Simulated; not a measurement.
# AlSiH (triplet): one geometry, many settings at distance Si1–Al2 = 5.052 Å

Aim: run AlSiH (triplet) at one geometry under a spread of methods and options, and see what each costs and gives.

The runs use an electronic-structure code, Gaussian basis; the settings change from run to run.

17 further runs of the same task are left out: 13 that didn't finish, 4 set aside as unsound or not needed.

**1. The system**

The geometry derives from a PBE0/def2-TZVP stationary point (not a proven minimum). One bond is set to the value named and the two fragments are kept rigid.

3 atoms, charge 0, spin multiplicity 3.

Atoms are counted from 1 here; the program's logs count them from 0.

Bond lengths: Al2–H3 1.599 Å.

As a file:

```xyz
3

Si    0.0000    0.0000    3.9010
Al    0.0000    0.0000   -1.1510
H     0.0000    0.0000   -2.7499
```

**2. HF/6-31G***

File in.yaml:

```yaml
crystal:
  periodic: [false, false, false]
  atoms:
    - {symbol: Si, position_ang: [0.000000, 0.000000, 3.900955]}
    - {symbol: Al, position_ang: [0.000000, 0.000000, -1.151045]}
    - {symbol: H, position_ang: [0.000000, 0.000000, -2.749911]}
basis:
  gaussian: {orbitals: "6-31G*"}
magnetization: {spin_polarized: true, initial_magnetization: 2}
hamiltonian: {xc: hf}
output: {forces: true, orbitals: {seedname: orbitals}}
```

Command:

```bash
> dft run in.yaml --threads 1 --pin off --events-out ev --progress --plain --max-ram 2393MiB
```

The program printed:

```text
Functional definition: HF
  name "HF"
  cite "Fock, Z. Phys. 61, 126 (1930) doi:10.1007/BF01340294"
  parent pbe
  exchange = exact_x
  correlation = 0
362 factors; integrals over basis functions are off by at most 6.7e-4 eV
mean field evaluation 1: about -14456.0870 eV, gradient 5.7e0 eV
mean field evaluation 2: about -14456.0923 eV, gradient 5.7e0 eV
mean field evaluation 4: about -14456.6167 eV, gradient 4.0e-1 eV
mean field evaluation 8: about -14456.6209 eV, gradient 2.2e-3 eV
mean field evaluation 16: about -14456.6232 eV, gradient 7.8e-2 eV
mean field evaluation 32: about -14456.0870 eV, gradient 5.7e0 eV
mean field evaluation 64: about -14456.4729 eV, gradient 1.2e0 eV
mean field evaluation 96: about -14456.6216 eV, gradient 8.3e-2 eV
mean field evaluation 128: about -14456.5401 eV, gradient 7.2e-7 eV
mean field evaluation 160: about -14456.6198 eV, gradient 1.6e-1 eV
mean field -14456.62390733 eV, -531.2711295427 hartree, gradient 5.1e-6 eV, S^2 2.086251; 8 other end points of the search recorded, 0 dependent functions left out
the calculation of the forces begins
reference -14456.62390733 eV, -531.2711295427 hartree; 15, 13 occupied and 25, 27 virtual orbitals, 362 factors
WARN: the results are in doubt because the forces break the atoms' symmetry
Total energy: -14456.62390733 eV, -531.2711295427 hartree
Atom 0 at     0.000000     0.000000     3.900955 Å, force     0.000308     0.000000    -0.050211 eV/Å
Atom 1 at     0.000000     0.000000    -1.151045 Å, force    -0.001282    -0.000000     0.636217 eV/Å
Atom 2 at     0.000000     0.000000    -2.749911 Å, force     0.000973    -0.000000    -0.586006 eV/Å
Dipole moment:    -0.000141     0.000000    -0.186446 e Å
In doubt: the forces break the atoms' symmetry
```

It took 1.2 s on 1 thread of Arm Neoverse V1, shared host.

From the report: ⟨S²⟩ of the determinant 2.086 (pure triplet: 2.00). The program marks this result as in doubt; its last lines say why.

**3. NEVPT4(SD)(10,7)/6-31G**

File in.yaml:

```yaml
crystal:
  periodic: [false, false, false]
  atoms:
    - {symbol: Si, position_ang: [0.000000, 0.000000, 3.900955]}
    - {symbol: Al, position_ang: [0.000000, 0.000000, -1.151045]}
    - {symbol: H, position_ang: [0.000000, 0.000000, -2.749911]}
basis:
  gaussian: {orbitals: 6-31G}
magnetization: {spin_polarized: false, initial_magnetization: 2}
correlation: {method: fic_nevpt4_sd, electrons: all, active_space: {window: {electrons: 10, orbitals: 7}, states: [{multiplicity: 3, weights: [0.5, 1, 1, 1]}]}}
```

Launched as before.

The program printed, shortened:

```text
Functional definition: HF
  name "HF"
  cite "Fock, Z. Phys. 61, 126 (1930) doi:10.1007/BF01340294"
  parent pbe
[...]
535 factors; integrals over basis functions are off by at most 9.6e-8 eV
[...]
mean field -14456.19728004 eV, -531.2554512791 hartree, gradient 2.2e-6 eV, S^2 2.000000; 7 other end points of the search recorded, 0 dependent functions left out
reference -14456.19728004 eV, -531.2554512791 hartree; 15, 13 occupied and 13, 15 virtual orbitals, 535 factors
state -14456.37343524 eV, -531.2619248633 hartree
state -14456.28801413 eV, -531.2587856954 hartree
state -14456.28801413 eV, -531.2587856954 hartree
state -14451.86830118 eV, -531.0963642401 hartree
state -14456.37343524 eV, -531.2619248633 hartree; corrected -14458.12688977 eV, -531.3263631288 hartree
state -14456.28801413 eV, -531.2587856954 hartree; corrected -14458.04689358 eV, -531.3234233230 hartree
state -14456.28801413 eV, -531.2587856954 hartree; corrected -14458.04689358 eV, -531.3234233230 hartree
state -14451.86830118 eV, -531.0963642401 hartree; corrected -14558.55263931 eV, -535.0169413532 hartree
WARN: 2 active orbitals are nearly empty or full. The corrections depend on them more than the energy does, and are more stable in an active space without them
WARN: the results are in doubt because a perturber of the state at -14451.86830118 eV, -531.0963642401 hartree has the amplitude 38.64; its orbitals belong in the active space
Total energy: -14486.77424896 eV, -532.3791341610 hartree
In doubt: a perturber of the state at -14451.86830118 eV, -531.0963642401 hartree has the amplitude 38.64; its orbitals belong in the active space
```

Run time: 5.5 s. Hardware: 1 thread of Arm Neoverse V1, shared host.

From the report: 112 determinants; active occupations (of the averaged states) 2.00, 2.00, 1.98, 1.71, 0.86, 0.72, 0.72. The program marks this result as in doubt; its last lines say why.

**4. CCSD/6-31G**

File in.yaml:

```yaml
crystal:
  periodic: [false, false, false]
  atoms:
    - {symbol: Si, position_ang: [0.000000, 0.000000, 3.900955]}
    - {symbol: Al, position_ang: [0.000000, 0.000000, -1.151045]}
    - {symbol: H, position_ang: [0.000000, 0.000000, -2.749911]}
basis:
  gaussian: {orbitals: 6-31G}
magnetization: {spin_polarized: true, initial_magnetization: 2}
hamiltonian: {xc: {name: PBE}}
correlation: {method: ccsd, electrons: all, diis_vectors: 12}
```

The command is unchanged.

The program printed, shortened:

```text
Functional definition: PBE
  name "PBE"
  cite "Perdew, Burke & Ernzerhof, Phys. Rev. Lett. 77, 3865 (1996) doi:10.1103/PhysRevLett.77.3865"
  parent pbe
[...]
310 factors; integrals over basis functions are off by at most 1.5e-4 eV
[...]
mean field -14476.64699631 eV, -532.0069644906 hartree, gradient 4.8e-6 eV, S^2 2.005824; 10 other end points of the search recorded, 0 dependent functions left out
reference -14455.87037062 eV, -531.2434375795 hartree; 15, 13 occupied and 13, 15 virtual orbitals, 310 factors
second order -1.47220290 eV of doubles, -0.25891906 eV of singles
cycle   1  -2.10821322 eV  change   -3.8e-1 eV  update   7.6e-2
[...]
cycle  11  -2.38116201 eV  change   -3.0e-6 eV  update   2.5e-5
Total energy: -14458.25153263 eV, -531.3309436692 hartree
```

Wall time 5.5 s (1 thread of Arm Neoverse V1, shared host).

From the report: ⟨S²⟩ of the determinant 2.006 (pure triplet: 2.00); correlation -2.3812 eV; T1 0.020; largest double amplitude 0.11. The orbitals are Kohn-Sham ones, so correlation energy and T1 don't compare with those on Hartree-Fock orbitals.

**5. BCCD on ROHF/aug-cc-pVDZ**

File in.yaml:

```yaml
crystal:
  periodic: [false, false, false]
  atoms:
    - {symbol: Si, position_ang: [0.000000, 0.000000, 3.900955]}
    - {symbol: Al, position_ang: [0.000000, 0.000000, -1.151045]}
    - {symbol: H, position_ang: [0.000000, 0.000000, -2.749911]}
basis:
  gaussian: {orbitals: aug-cc-pVDZ}
magnetization: {spin_polarized: false, initial_magnetization: 2}
correlation: {method: bccd, electrons: outside_noble_gas}
```

Same command.

The program printed, shortened:

```text
Functional definition: HF
  name "HF"
  cite "Fock, Z. Phys. 61, 126 (1930) doi:10.1007/BF01340294"
  parent pbe
[...]
636 factors; integrals over basis functions are off by at most 6.7e-4 eV
[...]
mean field -14457.47198100 eV, -531.3022956755 hartree, gradient 9.7e-7 eV, S^2 2.000000; 15 other end points of the search recorded, 0 dependent functions left out
[...]
determinant -14457.47198100 eV, -531.3022956755 hartree, with singles and doubles -14461.48022426 eV, -531.4495958983 hartree
determinant -14457.40133415 eV, -531.2996994515 hartree, with singles and doubles -14461.43051448 eV, -531.4477690974 hartree
determinant -14454.69930365 eV, -531.2004016622 hartree, with singles and doubles -14458.51926475 eV, -531.3407826434 hartree
determinant -14454.68152351 eV, -531.1997482539 hartree, with singles and doubles -14458.49015743 eV, -531.3397129690 hartree
determinant -14454.64924539 eV, -531.1985620549 hartree, with singles and doubles -14458.46664732 eV, -531.3388489883 hartree
determinant -14457.47198100 eV, -531.3022956755 hartree, with singles and doubles -14461.45376293 eV, -531.4486234623 hartree
determinant -14457.40133415 eV, -531.2996994515 hartree, with singles and doubles -14461.40427330 eV, -531.4468047518 hartree
10 core orbitals not correlated: weight in the atoms' cores, before any rotation towards them, 1.000 or more for the frozen orbitals, at most 0.000 for the correlated occupied ones
reference -14457.47198100 eV, -531.3022956755 hartree; 5, 3 occupied and 48, 50 virtual orbitals, 636 factors
second order -2.78939397 eV of doubles, -0.06231183 eV of singles
cycle   1  -3.98481474 eV  change   -3.0e-3 eV  update   2.0e-3
[...]
cycle   7  -3.98298783 eV  change    1.8e-6 eV  update   7.2e-6
Total energy: -14461.45496883 eV, -531.4486677784 hartree
```

It took 14 s on 1 thread of Arm Neoverse V1, shared host.

From the report: correlation -3.9830 eV; largest double amplitude 0.08.

**6. CCSDT(Q)/6-31G***

File in.yaml:

```yaml
crystal:
  periodic: [false, false, false]
  atoms:
    - {symbol: Si, position_ang: [0.000000, 0.000000, 3.900955]}
    - {symbol: Al, position_ang: [0.000000, 0.000000, -1.151045]}
    - {symbol: H, position_ang: [0.000000, 0.000000, -2.749911]}
basis:
  gaussian: {orbitals: "6-31G*"}
magnetization: {spin_polarized: true, initial_magnetization: 2}
hamiltonian: {xc: {name: r2SCAN}}
correlation: {method: ccsdt_q, electrons: valence}
output: {forces: true}
```

Launched as before.

The program printed, shortened:

```text
Functional definition: r2SCAN
  name "r2SCAN"
  cite "Furness, Kaplan, Ning, Perdew & Sun, J. Phys. Chem. Lett. 11, 8208 (2020) doi:10.1021/acs.jpclett.0c02405"
  cite "Furness, Kaplan, Ning, Perdew & Sun, J. Phys. Chem. Lett. 11, 9248 (2020) doi:10.1021/acs.jpclett.0c03077"
  parent r2scan
[...]
610 factors; integrals over basis functions are off by at most 1.8e-7 eV
[...]
mean field -14483.09615367 eV, -532.2439666522 hartree, gradient 1.3e-7 eV, S^2 2.006300; 11 other end points of the search recorded, 0 dependent functions left out
10 core orbitals not correlated: weight in the atoms' cores, before any rotation towards them, 1.000 or more for the frozen orbitals, at most 0.000 for the correlated occupied ones
reference -14456.42481240 eV, -531.2638129392 hartree; 5, 3 occupied and 25, 27 virtual orbitals, 610 factors
second order -2.31769532 eV of doubles, -0.09208092 eV of singles
cycle   1  -2.99279988 eV  change   -5.8e-1 eV  update   8.2e-2
[...]
cycle  27  -3.38431808 eV  change   -2.8e-8 eV  update   3.6e-8
perturbative correction -0.00170578 eV, -0.0000626861 hartree
[...]
Total energy: -14459.81083626 eV, -531.3882470206 hartree
Atom 0 at     0.000000     0.000000     3.900955 Å, force     0.000000     0.000000    -0.058315 eV/Å
Atom 1 at     0.000000     0.000000    -1.151045 Å, force    -0.000000     0.000000     0.871727 eV/Å
Atom 2 at     0.000000     0.000000    -2.749911 Å, force     0.000000     0.000000    -0.813412 eV/Å
Dipole moment:     0.000000     0.000000    -0.140337 e Å
```

Run time: 78 s. Hardware: 1 thread of Arm Neoverse V1, shared host; peak memory 0.57 GiB.

From the report: ⟨S²⟩ of the determinant 2.006 (pure triplet: 2.00); correlation -3.3860 eV; T1 0.027; largest double amplitude 0.10. The orbitals are Kohn-Sham ones, so correlation energy and T1 don't compare with those on Hartree-Fock orbitals.

**7. All runs side by side**

 † marks a result that the program doubts.

| level | correlated | functions | energy (eV) | time |
| --- | --- | --- | --- | --- |
| HF/6-31G* † |  | 40 | -14456.6239 | 1.2 s |
| NEVPT4(SD)(10,7)/6-31G (mean of several states) † | all | 28 | -14486.7742 | 5.5 s |
| CCSD/6-31G (on PBE orbitals) | all | 28 | -14458.2515 | 5.5 s |
| BCCD on ROHF/aug-cc-pVDZ | outside noble gas | 63 | -14461.4550 | 14 s |
| CCSDT(Q)/6-31G* (on r2SCAN orbitals) | valence | 40 | -14459.8108 | 78 s |

**8. Outcome**

| quantity | value |
| --- | --- |
| runs | 5 |
| quickest | HF/6-31G* †, 1.2 s |
| slowest | CCSDT(Q)/6-31G* (on r2SCAN orbitals), 78 s |

What this shows: Total energies in different bases, with other cores or another treatment of relativity can't be set against each other. CCSDT(Q)/6-31G* (on r2SCAN orbitals) took 63 times as long as HF/6-31G* †; the jobs differ in more than the method.
